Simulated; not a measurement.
With DFT-r²SCAN with PAW potentials, PbO₂ in the rutile structure (P4_2/mnm) relaxes to a = 4.987 Å, c = 3.402 Å. Pb has 6 nearest neighbours from 2.17 Å (octahedral); O has 3 nearest neighbours from 2.17 Å (trigonal planar). Against the elements it lies at -0.94 eV/atom, with no fitted shifts.

Electronic character: metallic (no gap).

Measured, for comparison: a (Å) 4.958 [room temperature; as given in Zenji Hiroi, Progress in Solid State Chemistry (2015), arXiv:1503.02262] against 4.987; c (Å) 3.388 [room temperature; as given in Zenji Hiroi, Progress in Solid State Chemistry (2015), arXiv:1503.02262] against 3.402; ΔH_f (eV/atom) -0.95 [room temperature; 298 K; as given in arXiv:1811.08952] against -0.94. The calculation is for a static lattice.

The cell was relaxed with r²SCAN under the symmetry of its start. A small band overlap can be real or an error of a semilocal functional. The references are the lowest solids computed at this level, not always the standard phases (solids in place of the gases). Spin–orbit coupling is left out wherever it is not named.

Potentials: the later of the program's two PAW sets.
